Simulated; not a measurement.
# The magnesium atom (singlet): density functionals in def2-QZVPP

Aim: run the magnesium atom (singlet) with a set of functionals in one basis and compare levels, spin and time.

Computed with an electronic-structure code, Gaussian basis. Level: def2-QZVPP, all electrons in the functionals, frozen cores in the correlation of double hybrids and RPA.

To be run: SPW92, PBE, BLYP, revPBE, r2SCAN, B97M-V, PBE0, B3LYP, r2SCANh, r2SCAN0, BHLYP, CAM-B3LYP, wB97X-V, wB97M-V, HSE06, B2PLYP, PBE-QIDH.

2 further runs of the same task are left out: 2 set aside as unsound or not needed.

## 1. The atom

A free atom, in its lowest state of this spin that the program finds.

1 atom, charge 0, spin multiplicity 1.

No dispersion term is added; B97M-V, wB97X-V, wB97M-V hold VV10 nonlocal correlation. B3LYP takes the VWN-RPA correlation. HSE06 is the plane-wave form.

## 2. SPW92 (restricted)

File in.yaml:

```yaml
crystal:
  periodic: [false, false, false]
  atoms:
    - {symbol: Mg, position_ang: [0.000000, 0.000000, 0.000000]}
basis:
  gaussian: {orbitals: "def2-QZVPP.json"}
hamiltonian: {xc: {name: SPW92}}
```

Launch:

```console
> dft run in.yaml --threads 1 --pin off --events-out ev --progress --plain --max-ram 2611MiB
```

What it wrote:

```text
Functional definition: SPW92
  name "SPW92"
  cite "Dirac, Proc. Camb. Phil. Soc. 26, 376 (1930) doi:10.1017/S0305004100016108"
  cite "Slater, Phys. Rev. 81, 385 (1951) doi:10.1103/PhysRev.81.385"
  cite "Perdew & Wang, Phys. Rev. B 45, 13244 (1992) doi:10.1103/PhysRevB.45.13244"
  exchange = slater_x
  correlation = pw_c
372 factors; their error is unknown
mean field evaluation 1: about -5418.5745 eV, gradient 6.1e0 eV
mean field evaluation 2: about -5418.5886 eV, gradient 3.4e0 eV
mean field evaluation 4: about -5418.5986 eV, gradient 1.3e-2 eV
mean field evaluation 8: about -5418.5944 eV, gradient 2.8e-5 eV
mean field -5418.59441192 eV, -199.1296717828 hartree, gradient 2.8e-5 eV, S^2 0.000000; 0 other end points of the search recorded, 0 dependent functions left out
reference -5418.59443990 eV, -199.1296728110 hartree; 6, 6 occupied and 57, 57 virtual orbitals, 372 factors
Total energy: -5418.59443990 eV, -199.1296728110 hartree
```

Wall time 0.37 s (1 thread of Intel Xeon, shared host).

## 3. PBE (restricted)

in.yaml, as its differences from that of step 2:

```diff
@@ -6,2 +6,3 @@
   gaussian: {orbitals: "def2-QZVPP.json"}
-hamiltonian: {xc: {name: SPW92}}
+hamiltonian: {xc: {name: PBE}}
+output: {orbitals: {seedname: orbitals}}
```

Launched as before.

What it wrote:

```text
Functional definition: PBE
  name "PBE"
  cite "Perdew, Burke & Ernzerhof, Phys. Rev. Lett. 77, 3865 (1996) doi:10.1103/PhysRevLett.77.3865"
  parent pbe
  parameter kappa = 0.804
  parameter beta = 0.06672455060314922
  exchange = pbe_x(kappa = kappa, mu = beta*pi^2/3)
  correlation = pbe_c(beta = beta)
372 factors; their error is unknown
mean field evaluation 1: about -5440.9474 eV, gradient 3.6e0 eV
mean field evaluation 2: about -5440.9535 eV, gradient 2.1e0 eV
mean field evaluation 4: about -5440.9574 eV, gradient 7.6e-2 eV
mean field evaluation 8: about -5440.9532 eV, gradient 1.8e-4 eV
mean field -5440.95315506 eV, -199.9513404379 hartree, gradient 5.0e-6 eV, S^2 0.000000; 0 other end points of the search recorded, 0 dependent functions left out
reference -5440.95318426 eV, -199.9513415111 hartree; 6, 6 occupied and 57, 57 virtual orbitals, 372 factors
Total energy: -5440.95318426 eV, -199.9513415111 hartree
```

Run time: 0.53 s. Hardware: 1 thread of Intel Xeon, shared host.

## 4. BLYP (restricted)

File in.yaml:

```yaml
crystal:
  periodic: [false, false, false]
  atoms:
    - {symbol: Mg, position_ang: [0.000000, 0.000000, 0.000000]}
basis:
  gaussian: {orbitals: "def2-QZVPP.json"}
hamiltonian: {xc: {name: BLYP}}
```

Same command.

What it wrote:

```text
Functional definition: BLYP
  name "BLYP"
  cite "Becke, Phys. Rev. A 38, 3098 (1988) doi:10.1103/PhysRevA.38.3098"
  cite "Lee, Yang & Parr, Phys. Rev. B 37, 785 (1988) doi:10.1103/PhysRevB.37.785"
  parameter beta = 0.0042
  parameter a = 0.04918
  parameter b = 0.132
  parameter c = 0.2533
  parameter d = 0.349
  exchange = b88_x(beta = beta)
  correlation = lyp_c(a = a, b = b, c = c, d = d)
372 factors; their error is unknown
mean field evaluation 1: about -5444.6389 eV, gradient 3.7e0 eV
mean field evaluation 2: about -5444.6467 eV, gradient 2.1e0 eV
mean field evaluation 4: about -5444.6505 eV, gradient 9.8e-2 eV
mean field evaluation 8: about -5444.6462 eV, gradient 1.5e-4 eV
mean field -5444.64624213 eV, -200.0870588845 hartree, gradient 1.4e-5 eV, S^2 0.000000; 0 other end points of the search recorded, 0 dependent functions left out
reference -5444.64644223 eV, -200.0870662382 hartree; 6, 6 occupied and 57, 57 virtual orbitals, 372 factors
Total energy: -5444.64644223 eV, -200.0870662382 hartree
```

It took 0.56 s on 1 thread of Intel Xeon, shared host.

## 5. revPBE (restricted)

in.yaml, as its differences from that of step 4:

```diff
@@ -6,2 +6,2 @@
   gaussian: {orbitals: "def2-QZVPP.json"}
-hamiltonian: {xc: {name: BLYP}}
+hamiltonian: {xc: {name: revPBE}}
```

Launched as before.

What it wrote:

```text
Functional definition: revPBE
  name "revPBE"
  cite "Zhang & Yang, Phys. Rev. Lett. 80, 890 (1998) doi:10.1103/PhysRevLett.80.890"
  cite "Perdew, Burke & Ernzerhof, Phys. Rev. Lett. 77, 3865 (1996) doi:10.1103/PhysRevLett.77.3865"
  parameter kappa = 1.245
  parameter beta = 0.06672455060314922
  exchange = pbe_x(kappa = kappa, mu = beta*pi^2/3)
  correlation = pbe_c(beta = beta)
372 factors; their error is unknown
mean field evaluation 1: about -5443.1511 eV, gradient 3.1e0 eV
mean field evaluation 2: about -5443.1559 eV, gradient 1.9e0 eV
mean field evaluation 4: about -5443.1589 eV, gradient 5.3e-2 eV
mean field evaluation 8: about -5443.1547 eV, gradient 1.9e-5 eV
mean field -5443.15466446 eV, -200.0322444160 hartree, gradient 2.5e-5 eV, S^2 0.000000; 0 other end points of the search recorded, 0 dependent functions left out
reference -5443.15470074 eV, -200.0322457493 hartree; 6, 6 occupied and 57, 57 virtual orbitals, 372 factors
Total energy: -5443.15470074 eV, -200.0322457493 hartree
```

Wall time 0.47 s (1 thread of Intel Xeon, shared host).

## 6. r2SCAN (restricted)

in.yaml, as its differences from that of step 5:

```diff
@@ -6,2 +6,2 @@
   gaussian: {orbitals: "def2-QZVPP.json"}
-hamiltonian: {xc: {name: revPBE}}
+hamiltonian: {xc: {name: r2SCAN}}
```

The command is unchanged.

What it wrote:

```text
Functional definition: r2SCAN
  name "r2SCAN"
  cite "Furness, Kaplan, Ning, Perdew & Sun, J. Phys. Chem. Lett. 11, 8208 (2020) doi:10.1021/acs.jpclett.0c02405"
  cite "Furness, Kaplan, Ning, Perdew & Sun, J. Phys. Chem. Lett. 11, 9248 (2020) doi:10.1021/acs.jpclett.0c03077"
  parent r2scan
  parameter k0 = 0.174
  parameter k1 = 0.065
  parameter a1 = 4.9479
  exchange = r2scan_x(k0 = k0, k1 = k1, a1 = a1)
  correlation = r2scan_c
372 factors; their error is unknown
mean field evaluation 1: about -5443.4182 eV, gradient 1.6e0 eV
mean field evaluation 2: about -5443.4196 eV, gradient 8.7e-1 eV
mean field evaluation 4: about -5443.4161 eV, gradient 8.1e-2 eV
mean field evaluation 8: about -5443.4161 eV, gradient 1.1e-4 eV
mean field -5443.41609943 eV, -200.0418519739 hartree, gradient 1.2e-6 eV, S^2 0.000000; 0 other end points of the search recorded, 0 dependent functions left out
reference -5443.41611014 eV, -200.0418523677 hartree; 6, 6 occupied and 57, 57 virtual orbitals, 372 factors
Total energy: -5443.41611014 eV, -200.0418523677 hartree
```

Run time: 0.95 s. Hardware: 1 thread of Intel Xeon, shared host.

## 7. B97M-V (restricted)

in.yaml, as its differences from that of step 6:

```diff
@@ -6,2 +6,2 @@
   gaussian: {orbitals: "def2-QZVPP.json"}
-hamiltonian: {xc: {name: r2SCAN}}
+hamiltonian: {xc: {name: B97M-V}}
```

Same command.

What it wrote, cut to the lines that bear on the results:

```text
Functional definition: B97M-V
  name "B97M-V"
  cite "Mardirossian & Head-Gordon, J. Chem. Phys. 142, 074111 (2015) doi:10.1063/1.4907719"
  cite "Becke, J. Chem. Phys. 107, 8554 (1997) doi:10.1063/1.475007"
  cite "Vydrov & Van Voorhis, J. Chem. Phys. 133, 244103 (2010) doi:10.1063/1.3521275"
  # Of w^i u^j: cxij and so on, Table III.
[...]
  gx(w, u) = cx00 + cx01*u + cx02*u^2 + (cx10 + cx11*u)*w
  gss(w, u) = css00 + css02*u^2 + css10*w + (css32*w^3 + css42*w^4)*u^2
  gos(w, u) = cos00 + cos01*u + cos03*u^3 + cos10*w + cos32*w^3*u^2
[...]
      + integral(e_c_pw_mod_opposite_spin*gos(b97_w_opposite, b97_u_opposite)) + vv10(b, c)
372 factors; their error is unknown
[...]
mean field -5443.06717141 eV, -200.0290291060 hartree, gradient 1.8e-5 eV, S^2 0.000000; 0 other end points of the search recorded, 0 dependent functions left out
reference -5443.06721458 eV, -200.0290306924 hartree; 6, 6 occupied and 57, 57 virtual orbitals, 372 factors
Total energy: -5443.06721458 eV, -200.0290306924 hartree
```

It took 1.3 s on 1 thread of Intel Xeon, shared host.

## 8. PBE0 (restricted)

in.yaml, as its differences from that of step 7:

```diff
@@ -6,2 +6,3 @@
   gaussian: {orbitals: "def2-QZVPP.json"}
-hamiltonian: {xc: {name: B97M-V}}
+hamiltonian: {xc: {name: PBE0}}
+output: {orbitals: {seedname: orbitals}}
```

The command is unchanged.

What it wrote:

```text
Functional definition: PBE0
  name "PBE0"
  cite "Adamo & Barone, J. Chem. Phys. 110, 6158 (1999) doi:10.1063/1.478522"
  cite "Perdew, Burke & Ernzerhof, Phys. Rev. Lett. 77, 3865 (1996) doi:10.1103/PhysRevLett.77.3865"
  parent pbe
  parameter a = 0.25
  parameter kappa = 0.804
  parameter beta = 0.06672455060314922
  exchange = (1 - a)*pbe_x(kappa = kappa, mu = beta*pi^2/3) + a*exact_x
  correlation = pbe_c(beta = beta)
372 factors; their error is unknown
mean field evaluation 1: about -5441.3786 eV, gradient 1.9e0 eV
mean field evaluation 2: about -5441.3804 eV, gradient 8.7e-1 eV
mean field evaluation 4: about -5441.4256 eV, gradient 1.4e-1 eV
mean field evaluation 8: about -5441.4256 eV, gradient 1.2e-5 eV
mean field -5441.42561787 eV, -199.9687031258 hartree, gradient 1.2e-5 eV, S^2 0.000000; 0 other end points of the search recorded, 0 dependent functions left out
reference -5441.42563972 eV, -199.9687039288 hartree; 6, 6 occupied and 57, 57 virtual orbitals, 372 factors
Total energy: -5441.42563972 eV, -199.9687039288 hartree
```

It took 0.87 s on 1 thread of Intel Xeon, shared host.

## 9. B3LYP (restricted)

File in.yaml:

```yaml
crystal:
  periodic: [false, false, false]
  atoms:
    - {symbol: Mg, position_ang: [0.000000, 0.000000, 0.000000]}
basis:
  gaussian: {orbitals: "def2-QZVPP.json"}
hamiltonian: {xc: {name: B3LYP}}
```

Same command.

What it wrote:

```text
Functional definition: B3LYP
  name "B3LYP"
  cite "Stephens, Devlin, Chabalowski & Frisch, J. Phys. Chem. 98, 11623 (1994) doi:10.1021/j100096a001"
  cite "Becke, Phys. Rev. A 38, 3098 (1988) doi:10.1103/PhysRevA.38.3098"
  cite "Lee, Yang & Parr, Phys. Rev. B 37, 785 (1988) doi:10.1103/PhysRevB.37.785"
  cite "Vosko, Wilk & Nusair, Can. J. Phys. 58, 1200 (1980) doi:10.1139/p80-159"
  parameter a0 = 0.2
  parameter ax = 0.72
  parameter ac = 0.81
  exchange = (1 - a0 - ax)*slater_x + ax*b88_x + a0*exact_x
  correlation = (1 - ac)*vwn_rpa_c + ac*lyp_c
372 factors; their error is unknown
mean field evaluation 1: about -5444.9572 eV, gradient 2.3e0 eV
mean field evaluation 2: about -5444.9600 eV, gradient 1.1e0 eV
mean field evaluation 4: about -5444.9957 eV, gradient 1.2e-1 eV
mean field evaluation 8: about -5444.9957 eV, gradient 1.6e-5 eV
mean field -5444.99566500 eV, -200.0998999381 hartree, gradient 1.6e-5 eV, S^2 0.000000; 0 other end points of the search recorded, 0 dependent functions left out
reference -5444.99581662 eV, -200.0999055099 hartree; 6, 6 occupied and 57, 57 virtual orbitals, 372 factors
Total energy: -5444.99581662 eV, -200.0999055099 hartree
```

Wall time 0.67 s (1 thread of Intel Xeon, shared host).

## 10. r2SCANh (restricted)

in.yaml, as its differences from that of step 9:

```diff
@@ -6,2 +6,2 @@
   gaussian: {orbitals: "def2-QZVPP.json"}
-hamiltonian: {xc: {name: B3LYP}}
+hamiltonian: {xc: {name: r2SCANh}}
```

The command is unchanged.

What it wrote, cut to the lines that bear on the results:

```text
Functional definition: r2SCANh
  name "r2SCANh"
  cite "Bursch, Neugebauer, Ehlert & Grimme, J. Chem. Phys. 156, 134105 (2022) doi:10.1063/5.0086040"
  cite "Furness, Kaplan, Ning, Perdew & Sun, J. Phys. Chem. Lett. 11, 8208 (2020) doi:10.1021/acs.jpclett.0c02405"
  cite "Furness, Kaplan, Ning, Perdew & Sun, J. Phys. Chem. Lett. 11, 9248 (2020) doi:10.1021/acs.jpclett.0c03077"
  parent r2scan
[...]
372 factors; their error is unknown
[...]
mean field -5443.36952686 eV, -200.0401404637 hartree, gradient 5.8e-5 eV, S^2 0.000000; 0 other end points of the search recorded, 0 dependent functions left out
reference -5443.36953661 eV, -200.0401408222 hartree; 6, 6 occupied and 57, 57 virtual orbitals, 372 factors
Total energy: -5443.36953661 eV, -200.0401408222 hartree
```

Run time: 0.98 s. Hardware: 1 thread of Intel Xeon, shared host.

(Part 1 of 2 ends here.)
